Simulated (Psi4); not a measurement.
# CAM-B3LYP/def2-TZVPP run of CHFO (formyl fluoride), part 2 of 2

Psi4 1.11. The steps go on from the part before.

### Step 3. The triplet: energy and gradient at UCAM-B3LYP/def2-TZVPP

The input, chfo.json:

```json
{
  "schema_name": "qcschema_input",
  "schema_version": 1,
  "molecule": {
    "schema_name": "qcschema_molecule",
    "schema_version": 2,
    "symbols": ["O", "C", "F", "H"],
    "geometry": [-1.68060903, 0.3801751, 1.5642019, -0.08768329, 0.12759431, 0.04085588, 1.10586773, -2.06322188, -0.34359, 0.6624246, 1.55547137, -1.26148667],
    "molecular_charge": 0,
    "molecular_multiplicity": 3,
    "fix_symmetry": "c1"
  },
  "driver": "gradient",
  "model": {
    "method": "cam-b3lyp",
    "basis": "def2-TZVPP"
  },
  "keywords": {
    "reference": "uks",
    "puream": true,
    "e_convergence": 1e-09,
    "d_convergence": 1e-08,
    "scf_type": "pk",
    "dft_radial_points": 99,
    "dft_spherical_points": 590,
    "maxiter": 100
  }
}
```

Run with:

```
$ psi4 --qcschema chfo.json -n 1 --memory 2200MB
```

stdout:

```text
Psi4 1.11 release

gradient() will perform analytic gradient computation.

   => Loading Basis Set <=

    Name: DEF2-TZVPP
    Role: ORBITAL
    Keyword: BASIS

         ---------------------------------------------------------
                                   SCF
                              UKS Reference
                        1 Threads,   2098 MiB Core
         ---------------------------------------------------------

  ==> Geometry <==

    Molecular point group: c1
    Full point group: C1

    Geometry (in Bohr), charge = 0, multiplicity = 3:

       Center              X                  Y                   Z               Mass
    ------------   -----------------  -----------------  -----------------  -----------------
         O           -1.550277375713     1.005541005095     1.195241367536    15.994914619570
         C            0.042648364287     0.752960215095    -0.328104652464    12.000000000000
         F            1.236199384287    -1.437855974905    -0.712550532464    18.998403162730
         H            0.792756254287     2.180837275095    -1.630447202464     1.007825032230

  Running in c1 symmetry.

  Rotational constants: A =      3.07776  B =      0.39583  C =      0.35072 [cm^-1]
  Rotational constants: A =  92268.87869  B =  11866.67139  C =  10514.41570 [MHz]
  Nuclear repulsion =   67.665503844173571

  Charge       = 0
  Multiplicity = 3
  Electrons    = 24
  Nalpha       = 13
  Nbeta        = 11

  ==> Algorithm <==

  SCF Algorithm Type is PK.
  DIIS enabled.
  MOM disabled.
  Fractional occupation disabled.
  Guess Type is SAD.
  Energy threshold   = 1.00e-09
  Density threshold  = 1.00e-08
  Integral threshold = 1.00e-12

  ==> Primary Basis <==

  Basis Set: DEF2-TZVPP
    Blend: DEF2-TZVPP
    Number of shells: 39
    Number of basis functions: 107
    Number of Cartesian functions: 123
    Spherical Harmonics?: true
    Max angular momentum: 3

  ==> DFT Potential <==

   => LibXC <=

    Version 7.1.2

   => Composite Functional: CAM-B3LYP <=

    CAM-B3LYP Hyb-GGA Exchange-Correlation Functional

    Deriv               =              1
    GGA                 =           TRUE
    Meta                =          FALSE

    Exchange Hybrid     =           TRUE
    MP2 Hybrid          =          FALSE

   => Exchange Functionals <=

    0.3500         Becke 88 [omega = 0.3300]
    0.4600   Short-range recipe for B88 functional - erf [omega = 0.3300]

   => Exact (HF) Exchange <=

    0.4600            HF,LR [omega = 0.3300]
    0.1900               HF

   => Correlation Functionals <=

    0.1900   Vosko, Wilk & Nusair (VWN5)
    0.8100   Lee, Yang & Parr

   => LibXC Density Thresholds  <==

    XC_HYB_GGA_XC_CAM_B3LYP:  1.00E-14

   => Molecular Quadrature <=

    Radial Scheme          =       TREUTLER
    Pruning Scheme         =           NONE
    Nuclear Scheme         =       TREUTLER

    Blocking Scheme        =         OCTREE
    BS radius alpha        =              1
    Pruning alpha          =              1
    Radial Points          =             99
    Spherical Points       =            590
    Total Points           =         225591
    Total Blocks           =           1702
    Max Points             =            256
    Max Functions          =            105
    Weights Tolerance      =       1.00E-15

  ==> Integral Setup <==

  Using in-core PK algorithm.
   Calculation information:
      Number of atoms:                   4
      Number of AO shells:              39
      Number of primitives:             68
      Number of atomic orbitals:       123
      Number of basis functions:       107

      Integral cutoff                 1.00e-12
      Number of threads:                 1

  Performing in-core PK
  Using 50086593 doubles for integral storage.
  We computed 291994 shell quartets total.
  Whereas there are 304590 unique shell quartets.

  Computing range-separated integrals for PK
  We computed 291994 wK shell quartets total.
  Whereas there are 304590 wK unique shell quartets.

  ==> DiskJK: Disk-Based J/K Matrices <==

    J tasked:                  Yes
    K tasked:                  Yes
    wK tasked:                 Yes
    Omega:               3.300E-01
    Memory [MiB]:             1000
    Schwarz Cutoff:          1E-12

  Cached 50.0% of DFT collocation blocks in 0.298 [GiB].

  Minimum eigenvalue in the overlap matrix is 6.8005894503E-04.
  Reciprocal condition number of the overlap matrix is 1.1462068965E-04.
    Using symmetric orthogonalization.

  ==> Pre-Iterations <==

  SCF Guess: Superposition of Atomic Densities via on-the-fly atomic UHF (no occupation information).

   -------------------------
    Irrep   Nso     Nmo
   -------------------------
     A        107     107
   -------------------------
    Total     107     107
   -------------------------

  ==> Iterations <==

                        Total Energy        Delta E     RMS |[F,P]|

   @UKS iter SAD:  -213.29296865117129   -2.13293e+02   0.00000e+00
   @UKS iter   1:  -213.51692408509535   -2.23955e-01   4.07308e-03 DIIS/ADIIS
   @UKS iter   2:  -213.51720434635490   -2.80261e-04   4.53076e-03 DIIS/ADIIS
   @UKS iter   3:  -213.59733345431147   -8.01291e-02   7.00712e-04 DIIS/ADIIS
   @UKS iter   4:  -213.60059709826317   -3.26364e-03   4.15314e-04 DIIS/ADIIS
   @UKS iter   5:  -213.60220713110800   -1.61003e-03   1.71890e-04 DIIS/ADIIS
   @UKS iter   6:  -213.60267407929373   -4.66948e-04   8.75187e-05 DIIS
   @UKS iter   7:  -213.60291240701480   -2.38328e-04   3.54710e-05 DIIS
   @UKS iter   8:  -213.60296537855641   -5.29715e-05   1.29302e-05 DIIS
   @UKS iter   9:  -213.60297275678607   -7.37823e-06   5.14088e-06 DIIS
   @UKS iter  10:  -213.60297350353142   -7.46745e-07   2.03895e-06 DIIS
   @UKS iter  11:  -213.60297366424615   -1.60715e-07   6.12247e-07 DIIS
   @UKS iter  12:  -213.60297367383265   -9.58650e-09   1.22923e-07 DIIS
   @UKS iter  13:  -213.60297367408384   -2.51191e-10   5.31518e-08 DIIS
   @UKS iter  14:  -213.60297367411789   -3.40492e-11   2.10367e-08 DIIS
   @UKS iter  15:  -213.60297367412159   -3.69482e-12   3.43205e-09 DIIS
  Energy and wave function converged.

  ==> Post-Iterations <==

   Electrons on quadrature grid:
      Nalpha   =   12.9999999731 ; deviation = -2.693e-08
      Nbeta    =   10.9999999835 ; deviation = -1.648e-08
      Ntotal   =   23.9999999566 ; deviation = -4.341e-08

   @Spin Contamination Metric:   6.363408137E-03
   @S^2 Expected:                2.000000000E+00
   @S^2 Observed:                2.006363408E+00
   @S   Expected:                1.000000000E+00
   @S   Observed:                1.000000000E+00

    Orbital Energies [Eh]
    ---------------------

    Alpha Occupied:

       1A    -24.790769     2A    -19.323743     3A    -10.355625
       4A     -1.346267     5A     -1.249549     6A     -0.750044
       7A     -0.672714     8A     -0.632429     9A     -0.610754
      10A     -0.519520    11A     -0.515581    12A     -0.485954
      13A     -0.204987

    Alpha Virtual:

      14A      0.108567    15A      0.131713    16A      0.162867
      17A      0.231697    18A      0.285286    19A      0.332108
      20A      0.414407    21A      0.450541    22A      0.501848
      23A      0.506149    24A      0.551491    25A      0.604002
      26A      0.606767    27A      0.671058    28A      0.729277
      29A      0.792420    30A      0.842404    31A      0.857119
      32A      0.964727    33A      0.994698    34A      1.033248
      35A      1.130125    36A      1.285270    37A      1.408934
      38A      1.417370    39A      1.424494    40A      1.492025
      41A      1.602064    42A      1.743404    43A      1.850036
      44A      1.932829    45A      1.971012    46A      2.148298
      47A      2.168172    48A      2.240510    49A      2.343554
      50A      2.408320    51A      2.456555    52A      2.574692
      53A      2.630407    54A      2.774743    55A      2.820119
      56A      2.889550    57A      2.914131    58A      2.960265
      59A      2.980219    60A      3.082189    61A      3.089520
      62A      3.116465    63A      3.275267    64A      3.357883
      65A      3.419049    66A      3.437680    67A      3.588416
      68A      3.697651    69A      3.725266    70A      3.785342
      71A      3.800119    72A      3.911904    73A      3.941897
      74A      4.298042    75A      4.318798    76A      4.629363
      77A      4.769401    78A      4.881718    79A      5.039199
      80A      5.147347    81A      5.148845    82A      5.246985
      83A      5.627122    84A      5.734869    85A      6.114973
      86A      6.252012    87A      6.369638    88A      6.389484
      89A      6.512980    90A      6.729149    91A      6.783525
      92A      6.920514    93A      6.927971    94A      6.995456
      95A      7.083177    96A      7.169584    97A      7.310503
      98A      7.485945    99A      7.881987   100A      8.373200
     101A      8.468303   102A      8.786547   103A      8.966222
     104A      9.020528   105A     23.408478   106A     43.610793
     107A     56.978806

    Beta Occupied:

       1A    -24.784461     2A    -19.294242     3A    -10.343471
       4A     -1.326840     5A     -1.186925     6A     -0.704702
       7A     -0.616964     8A     -0.597492     9A     -0.562889
      10A     -0.485292    11A     -0.469208

    Beta Virtual:

      12A     -0.185319    13A      0.062555    14A      0.121028
      15A      0.143261    16A      0.176475    17A      0.257738
      18A      0.296929    19A      0.357898    20A      0.421700
      21A      0.478389    22A      0.516618    23A      0.524398
      24A      0.577753    25A      0.624989    26A      0.625780
      27A      0.680480    28A      0.745928    29A      0.805067
      30A      0.857402    31A      0.885542    32A      0.972638
      33A      1.006878    34A      1.053645    35A      1.151670
      36A      1.318416    37A      1.428201    38A      1.437802
      39A      1.463585    40A      1.510978    41A      1.652784
      42A      1.766149    43A      1.869472    44A      1.967213
      45A      2.009124    46A      2.163314    47A      2.186725
      48A      2.262589    49A      2.370956    50A      2.422293
      51A      2.477163    52A      2.605824    53A      2.669535
      54A      2.819776    55A      2.858417    56A      2.930707
      57A      2.949260    58A      2.995588    59A      3.016185
      60A      3.103580    61A      3.109292    62A      3.142368
      63A      3.306411    64A      3.377215    65A      3.453295
      66A      3.467224    67A      3.611227    68A      3.721830
      69A      3.748593    70A      3.808204    71A      3.812098
      72A      3.936404    73A      3.957019    74A      4.318063
      75A      4.341511    76A      4.666154    77A      4.798222
      78A      4.909554    79A      5.070188    80A      5.175091
      81A      5.221557    82A      5.291322    83A      5.676800
      84A      5.783952    85A      6.147976    86A      6.355511
      87A      6.429003    88A      6.478145    89A      6.558928
      90A      6.761638    91A      6.844701    92A      6.928968
      93A      6.935561    94A      7.023588    95A      7.094341
      96A      7.188763    97A      7.327354    98A      7.499993
      99A      7.898975   100A      8.385549   101A      8.481173
     102A      8.806003   103A      8.977273   104A      9.036440
     105A     23.422927   106A     43.641796   107A     56.985071

    Final Occupation by Irrep:
              A
    DOCC [    11 ]
    SOCC [     2 ]
    NA   [    13 ]
    NB   [    11 ]

  @UKS Final Energy:  -213.60297367412159

   => Energetics <=

    Nuclear Repulsion Energy =             67.6655038441735712
    One-Electron Energy =                -428.1048033654677170
    Two-Electron Energy =                 165.1835474321925119
    DFT Exchange-Correlation Energy =     -18.3472215850199163
    Empirical Dispersion Energy =           0.0000000000000000
    VV10 Nonlocal Energy =                  0.0000000000000000
    Total Energy =                       -213.6029736741215856

  UHF NO Occupations:
  HONO-2 :   11  A 1.9987463
  HONO-1 :   12  A 1.0000000
  HONO-0 :   13  A 1.0000000
  LUNO+0 :   14  A 0.0012537
  LUNO+1 :   15  A 0.0008305
  LUNO+2 :   16  A 0.0006439
  LUNO+3 :   17  A 0.0002035

Computation Completed

Properties will be evaluated at   0.000000,   0.000000,   0.000000 [a0]

Properties computed using the SCF density matrix

 Multipole Moments:

 ------------------------------------------------------------------------------------
     Multipole            Electronic (a.u.)      Nuclear  (a.u.)        Total (a.u.)
 ------------------------------------------------------------------------------------

 L = 1.  Multiply by 2.5417464519 to convert [e a0] to [Debye]
 Dipole X            :          0.2754582           -0.2277781            0.0476800
 Dipole Y            :         -1.3763717            1.8022228            0.4258511
 Dipole Z            :          0.2405863           -0.4500990           -0.2095127
 Magnitude           :                                                    0.4769886

 ------------------------------------------------------------------------------------

	total time  =         55 seconds =       0.92 minutes

         ------------------------------------------------------------
                                   SCF GRAD
         ------------------------------------------------------------

  ==> Geometry <==

    Molecular point group: c1
    Full point group: C1

    Geometry (in Bohr), charge = 0, multiplicity = 3:

       Center              X                  Y                   Z               Mass
    ------------   -----------------  -----------------  -----------------  -----------------
         O           -1.550277375713     1.005541005095     1.195241367536    15.994914619570
         C            0.042648364287     0.752960215095    -0.328104652464    12.000000000000
         F            1.236199384287    -1.437855974905    -0.712550532464    18.998403162730
         H            0.792756254287     2.180837275095    -1.630447202464     1.007825032230

  Nuclear repulsion =   67.665503844173571

  ==> Basis Set <==

  Basis Set: DEF2-TZVPP
    Blend: DEF2-TZVPP
    Number of shells: 39
    Number of basis functions: 107
    Number of Cartesian functions: 123
    Spherical Harmonics?: true
    Max angular momentum: 3

  ==> DirectJKGrad: Integral-Direct SCF Gradients <==

    Gradient:                    1
    J tasked:                  Yes
    K tasked:                  Yes
    wK tasked:                 Yes
    Omega:               3.300E-01
    Integrals threads:           1
    Schwarz Cutoff:          1E-12

  ==> DFT Potential <==

   => LibXC <=

    Version 7.1.2

   => Composite Functional: CAM-B3LYP <=

    CAM-B3LYP Hyb-GGA Exchange-Correlation Functional

    Deriv               =              1
    GGA                 =           TRUE
    Meta                =          FALSE

    Exchange Hybrid     =           TRUE
    MP2 Hybrid          =          FALSE

   => Exchange Functionals <=

    0.3500         Becke 88 [omega = 0.3300]
    0.4600   Short-range recipe for B88 functional - erf [omega = 0.3300]

   => Exact (HF) Exchange <=

    0.4600            HF,LR [omega = 0.3300]
    0.1900               HF

   => Correlation Functionals <=

    0.1900   Vosko, Wilk & Nusair (VWN5)
    0.8100   Lee, Yang & Parr

   => LibXC Density Thresholds  <==

    XC_HYB_GGA_XC_CAM_B3LYP:  1.00E-14

   => Molecular Quadrature <=

    Radial Scheme          =       TREUTLER
    Pruning Scheme         =           NONE
    Nuclear Scheme         =       TREUTLER

    Blocking Scheme        =         OCTREE
    BS radius alpha        =              1
    Pruning alpha          =              1
    Radial Points          =             99
    Spherical Points       =            590
    Total Points           =         225591
    Total Blocks           =           1702
    Max Points             =            256
    Max Functions          =            105
    Weights Tolerance      =       1.00E-15

  -Total Gradient:
     Atom            X                  Y                   Z
    ------   -----------------  -----------------  -----------------
       1        0.151773397036    -0.021659882148    -0.146053500277
       2       -0.162558160728     0.001403129294     0.164674490047
       3       -0.002047760834     0.025797256598    -0.007675015969
       4        0.012835721825    -0.005551864836    -0.010944926526

	total time  =         26 seconds =       0.43 minutes

    Psi4 run time: 0:01:21.11
```

The result, in JSON:

```text
{
 "driver": "gradient",
 "model": {
  "method": "cam-b3lyp",
  "basis": "def2-TZVPP"
 },
 "success": true,
 "return_result": [0.15177339703603246, -0.021659882148438184, -0.14605350027733333, -0.1625581607275911, 0.0014031292940584403, 0.16467449004704618, -0.0020477608335236347, 0.025797256597869855, -0.0076750159693619105, 0.01283572182493764, -0.005551864835594153, -0.010944926525985207],
 "properties": {
  "calcinfo_nbasis": 107,
  "calcinfo_nmo": 107,
  "calcinfo_nalpha": 13,
  "calcinfo_nbeta": 11,
  "calcinfo_natom": 4,
  "nuclear_repulsion_energy": 67.66550384417357,
  "return_energy": -213.60297367412159,
  "return_gradient": [0.15177339703603246, -0.021659882148438184, -0.14605350027733333, -0.1625581607275911, 0.0014031292940584403, 0.16467449004704618, -0.0020477608335236347, 0.025797256597869855, -0.0076750159693619105, 0.01283572182493764, -0.005551864835594153, -0.010944926525985207],
  "scf_one_electron_energy": -428.1048033654677,
  "scf_two_electron_energy": 165.1835474321925,
  "scf_xc_energy": -18.347221585019916,
  "scf_dipole_moment": [0.04768004922299662, 0.4258510971153777, -0.20951265003211206],
  "scf_total_energy": -213.60297367412159,
  "scf_total_gradient": [0.15177339703603246, -0.021659882148438184, -0.14605350027733333, -0.1625581607275911, 0.0014031292940584403, 0.16467449004704618, -0.0020477608335236347, 0.025797256597869855, -0.0076750159693619105, 0.01283572182493764, -0.005551864835594153, -0.010944926525985207],
  "scf_iterations": 15
 }
}
```

It took 84 s on 1 thread of AMD EPYC 7R43 (Zen 3), shared host; peak memory 0.89 GiB.

### Step 4. Outcome

What follows sums up all 2 parts.

At CAM-B3LYP/def2-TZVPP:

```
                                        quantity          value
                           singlet: total energy  -213.80034 Eh
                          singlet: dipole moment         2.15 D
                            singlet: HOMO energy      -11.06 eV
                            singlet: LUMO energy        0.32 eV
                          singlet: HOMO–LUMO gap       11.38 eV
                           triplet: total energy  -213.60297 Eh
                          triplet: dipole moment         1.21 D
     triplet: HOMO energy (highest over α and β)       -5.58 eV
      triplet: LUMO energy (lowest over α and β)       -5.04 eV
                                   triplet: ⟨S²⟩          2.006
               triplet: largest force on an atom    11.899 eV/Å
vertical energy of the triplet above the singlet       5.371 eV
```

In words: At this shape the triplet lies 5.37 eV (124 kcal/mol) above the singlet. At CAM-B3LYP/def2-TZVPP: Experiment gives 2.02 D for the dipole moment (NIST CCCBDB), so the computed value is 0.13 D (7 %) too high.
